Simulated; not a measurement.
We consider antifluorite Mg₂Ge, described by r²SCAN (plane waves, PAW).

Settings: plane-wave cutoff 560 eV, 10×10×10 k mesh, Fermi–Dirac smearing 0.01 eV, scalar-relativistic PAW data made under PBE.

The cell has the measured lattice: a = b = c = 6.3849 Å, α = β = γ = 90.00°.

Q: What does this level give for the band gap and smallest direct gap on the k points sampled?

A: 
- band gap: 0.45 eV (indirect)
- smallest direct gap on the k points sampled: 1.62 eV

Measured, for comparison: band gap 0.74 eV (temperature not stated, not corrected to a static lattice, indirect, Γ–X; as tabulated in Ryu et al. (2019), arXiv:1905.06140).

Note: cell and atoms aren't relaxed at this level (pressure -0.5 GPa).

Spin–orbit coupling is not included.

Computed values are for the static lattice.

Computing time: roughly 17 core-seconds.
